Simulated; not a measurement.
We consider bcc Rb, described by Hartree–Fock (PAW).

Run with plane-wave cutoff 460 eV, 8×8×8 k mesh, Fermi–Dirac smearing 0.05 eV, scalar-relativistic PAW data made under PBE.

Energies at three volumes about the minimum:

```
V (Å³/atom)  E − E_lowest (meV/atom)
-----------  -----------------------
120.442                         0.49
123.530                         0.00
126.618                         0.31
```

### Question
Fit a parabola by hand: where is the minimum, what lattice constant follows, and what is the bulk modulus?

### Answer
Slopes: (0.00 − 0.49)/(123.530 − 120.442) = -0.159 and (0.31 − 0.00)/(126.618 − 123.530) = 0.100 meV/Å³. Curvature E″ = 2 × (0.100 − (-0.159))/(126.618 − 120.442) = 0.084 meV/Å⁶. From the middle of the first interval, the slope vanishes at V0 = 121.9860 − (-0.159)/0.084 = 123.879 Å³/atom. B = V0 E″ = 123.879 × 0.084 meV/Å³ × 0.1602 GPa per meV/Å³ = 1.67 GPa. With 2 atoms in the cube, a = (2 × 123.879)^(1/3) = 6.281 Å. The full Birch–Murnaghan fit to all volumes gives V0 = 123.821 Å³/atom and B0 = 1.63 GPa.

Measured, for comparison: bulk modulus 2.92 GPa (corrected for temperature and zero-point phonon effects, our sources range from 2.92 to 3.60; as tabulated in Levämäki et al. (2014), arXiv:1402.3671); lattice constant a 5.576 Å (low-temperature or extrapolated to 0 K; zero-point anharmonic expansion removed; as tabulated in Csonka et al. (2009), arXiv:0903.4037). Computed (rounded) less measured: bulk modulus not scored (sources differ).

Note: the lattice constant is over a tenth larger than the measured one for the same bcc phase. Hartree–Fock leaves out electron correlation, which contributes much of the binding in alkali metals.
